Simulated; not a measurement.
# The cluster Cs2I2: a spread of methods and bases

Aim: run the cluster Cs2I2 under a spread of inputs, and see what each costs and gives.

Program: an electronic-structure code, Gaussian basis. Level of theory: the settings change from run to run. These are calculated values, not measurements.

## 1. The molecule

The geometry comes from an earlier relaxation with B3LYP-D4/def2-SVP; it is a stationary point. Cs, I take a core potential in def2 sets; no spin-orbit term is included.

4 atoms, charge 0, spin multiplicity 1.

Atoms are counted from 1 here; the program's logs count them from 0.

Bond lengths: Cs1–I3 3.637 Å, Cs1–I4 3.637 Å, Cs2–I3 3.637 Å, Cs2–I4 3.637 Å. Angles: I3–Cs1–I4 92.0°, I3–Cs2–I4 92.1°, Cs1–I3–Cs2 88.0°, Cs1–I4–Cs2 87.9°.

Geometry (Å):

```xyz
4

Cs    0.97676   -0.60757    2.24849
Cs   -0.97678    0.60750   -2.24811
I    -0.85091    2.27156    0.98325
I     0.85093   -2.27148   -0.98364
```

## 2. revPBE/def2-mTZVP

This run has atoms shaken by 0.08 Å, a grid of angular degree 47, D3(BJ) with three-body dispersion, the search for lower states set to light.

in.yaml

```yaml
crystal:
  periodic: [false, false, false]
  atoms:
    - {symbol: Cs, position_ang: [0.983872, -0.564009, 2.286920]}
    - {symbol: Cs, position_ang: [-0.978576, 0.664005, -2.346046]}
    - {symbol: I, position_ang: [-0.840121, 2.357015, 1.021946]}
    - {symbol: I, position_ang: [1.055501, -2.368211, -0.902861]}
basis:
  gaussian: {orbitals: def2-mTZVP, final_grid: {core_spheres: 20, valence_spheres: 16, degree: 47}}
hamiltonian: {xc: {name: revPBE}, dispersion: d3bjatm}
scf: {lower_state_search: light}
output: {forces: true}
```

Launch:

```console
$ dft run in.yaml --threads 4 --pin off --events-out ev --progress --plain --max-ram 3916MiB
```

Output:

```text
Functional definition: revPBE
  name "revPBE"
  cite "Zhang & Yang, Phys. Rev. Lett. 80, 890 (1998) doi:10.1103/PhysRevLett.80.890"
  cite "Perdew, Burke & Ernzerhof, Phys. Rev. Lett. 77, 3865 (1996) doi:10.1103/PhysRevLett.77.3865"
  parameter kappa = 1.245
  parameter beta = 0.06672455060314922
  exchange = pbe_x(kappa = kappa, mu = beta*pi^2/3)
  correlation = pbe_c(beta = beta)
1262 factors; their error is unknown
mean field evaluation 1: about -17301.6910 eV, gradient 2.3e1 eV
mean field evaluation 2: about -17298.7388 eV, gradient 3.9e1 eV
mean field evaluation 4: about -17303.9012 eV, gradient 1.6e0 eV
mean field evaluation 8: about -17303.9110 eV, gradient 5.1e-2 eV
mean field evaluation 16: about -17303.8990 eV, gradient 6.7e-5 eV
mean field -17303.89901435 eV, -635.9065597735 hartree, gradient 6.7e-5 eV, S^2 0.000000; 0 other end points of the search recorded, 0 dependent functions left out
the calculation of the forces begins
reference -17303.89911918 eV, -635.9065636258 hartree; 34, 34 occupied and 96, 96 virtual orbitals, 1262 factors
Total energy: -17304.10157284 eV, -635.9140036605 hartree
Atom 0 at     0.983872    -0.564009     2.286920 Å, force    -0.024493     0.008815    -0.095649 eV/Å
Atom 1 at    -0.978576     0.664005    -2.346046 Å, force     0.160400    -0.126855     0.290808 eV/Å
Atom 2 at    -0.840121     2.357015     1.021946 Å, force     0.008646    -0.119026    -0.153883 eV/Å
Atom 3 at     1.055501    -2.368211    -0.902861 Å, force    -0.144553     0.237066    -0.041276 eV/Å
Dipole moment:    -0.178738     0.119050    -0.176649 e Å
```

Run time: 3.8 s. Hardware: 4 threads of Arm Neoverse V2, shared host.

Largest force 0.356 eV/Å, dipole 1.34 D.

## 3. revPBE0/def2-TZVPD

Options: coordinates scaled by 1.05, D3(BJ) dispersion.

in.yaml

```yaml
crystal:
  periodic: [false, false, false]
  atoms:
    - {symbol: Cs, position_ang: [1.025601, -0.637947, 2.360918]}
    - {symbol: Cs, position_ang: [-1.025622, 0.637876, -2.360514]}
    - {symbol: I, position_ang: [-0.893450, 2.385136, 1.032415]}
    - {symbol: I, position_ang: [0.893471, -2.385055, -1.032819]}
basis:
  gaussian: {orbitals: def2-TZVPD}
hamiltonian: {xc: {name: revPBE0}, dispersion: d3bj}
scf: {omitted_lower_state_checks: [starts]}
output: {forces: true}
```

Same command.

Output, shortened:

```text
Functional definition: revPBE0
  name "revPBE0"
  cite "Zhang & Yang, Phys. Rev. Lett. 80, 890 (1998) doi:10.1103/PhysRevLett.80.890"
  cite "Adamo & Barone, J. Chem. Phys. 110, 6158 (1999) doi:10.1063/1.478522"
  cite "Perdew, Burke & Ernzerhof, Phys. Rev. Lett. 77, 3865 (1996) doi:10.1103/PhysRevLett.77.3865"
[...]
1536 factors; their error is unknown
[...]
mean field -17308.96809344 eV, -636.0928449941 hartree, gradient 7.0e-5 eV, S^2 0.000000; 0 other end points of the search recorded, 0 dependent functions left out
[...]
reference -17308.96815945 eV, -636.0928474199 hartree; 34, 34 occupied and 148, 148 virtual orbitals, 1536 factors
Total energy: -17309.18824843 eV, -636.1009355405 hartree
Atom 0 at     1.025601    -0.637947     2.360918 Å, force    -0.150493     0.093597    -0.346554 eV/Å
Atom 1 at    -1.025622     0.637876    -2.360514 Å, force     0.150374    -0.093554     0.345941 eV/Å
Atom 2 at    -0.893450     2.385136     1.032415 Å, force     0.109519    -0.292213    -0.126183 eV/Å
Atom 3 at     0.893471    -2.385055    -1.032819 Å, force    -0.109399     0.292169     0.126797 eV/Å
Dipole moment:     0.000040    -0.000103     0.000766 e Å
Checks for a lower state left out: starts
```

Wall time 4.1 s (4 threads of Arm Neoverse V2, shared host); peak memory 0.6 GiB.

Largest force 0.389 eV/Å, dipole 0.00 D.

## 4. r2SCANh/def2-TZVP

Set apart from the defaults: coordinates scaled by 1.05, density fitting with def2-universal-jkfit, a point charge of 0.50 e beside it.

in.yaml: that of step 3 with these lines changed.

```diff
@@ -8,5 +8,4 @@
 basis:
-  gaussian: {orbitals: def2-TZVPD}
-hamiltonian: {xc: {name: revPBE0}, dispersion: d3bj}
-scf: {omitted_lower_state_checks: [starts]}
+  gaussian: {orbitals: def2-TZVP, fitting: {mean_field: def2-universal-jkfit}, point_charges: [{charge: 0.50, position_ang: [4.063, -0.242, 0.084]}]}
+hamiltonian: {xc: {name: r2SCANh}}
 output: {forces: true}
```

Same command.

Output, shortened:

```text
Functional definition: r2SCANh
  name "r2SCANh"
  cite "Bursch, Neugebauer, Ehlert & Grimme, J. Chem. Phys. 156, 134105 (2022) doi:10.1063/5.0086040"
  cite "Furness, Kaplan, Ning, Perdew & Sun, J. Phys. Chem. Lett. 11, 8208 (2020) doi:10.1021/acs.jpclett.0c02405"
  cite "Furness, Kaplan, Ning, Perdew & Sun, J. Phys. Chem. Lett. 11, 9248 (2020) doi:10.1021/acs.jpclett.0c03077"
  parent r2scan
[...]
696 factors; integrals over basis functions are off by at most 5.5e-1 eV
[...]
mean field -17311.24305918 eV, -636.1764484429 hartree, gradient 4.1e-5 eV, S^2 0.000000; 0 other end points of the search recorded, 0 dependent functions left out
[...]
reference -17311.24309294 eV, -636.1764496837 hartree; 34, 34 occupied and 124, 124 virtual orbitals, 696 factors
Total energy: -17311.24309294 eV, -636.1764496837 hartree
Atom 0 at     1.025601    -0.637947     2.360918 Å, force    -0.466487     0.101655    -0.155252 eV/Å
Atom 1 at    -1.025622     0.637876    -2.360514 Å, force     0.027988    -0.032260     0.300494 eV/Å
Atom 2 at    -0.893450     2.385136     1.032415 Å, force     0.276744    -0.433448    -0.155698 eV/Å
Atom 3 at     0.893471    -2.385055    -1.032819 Å, force     0.236147     0.496433     0.266919 eV/Å
Dipole moment:    -0.375718    -0.029662    -0.044893 e Å
```

Wall time 4 s (4 threads of Arm Neoverse V2, shared host).

Largest force 0.611 eV/Å, dipole 1.82 D.

## 5. All runs side by side

| level | charge | multiplicity | geometry | functions | energy (eV) | time |
| --- | --- | --- | --- | --- | --- | --- |
| revPBE/def2-mTZVP | 0 | 1 | shaken | 130 | -17304.102 | 3.8 s |
| revPBE0/def2-TZVPD | 0 | 1 | scaled | 182 | -17309.188 | 4.1 s |
| r2SCANh/def2-TZVP | 0 | 1 | scaled, point charge | 158 | -17311.243 | 4 s |

## 6. Outcome

| quantity | value |
| --- | --- |
| runs | 3 |
| quickest | revPBE/def2-mTZVP, 3.8 s |
| slowest | revPBE0/def2-TZVPD, 4.1 s |

What this shows: The runs differ in state or geometry as well as level, so their energies can't be set against each other. The times lie within a factor of two.
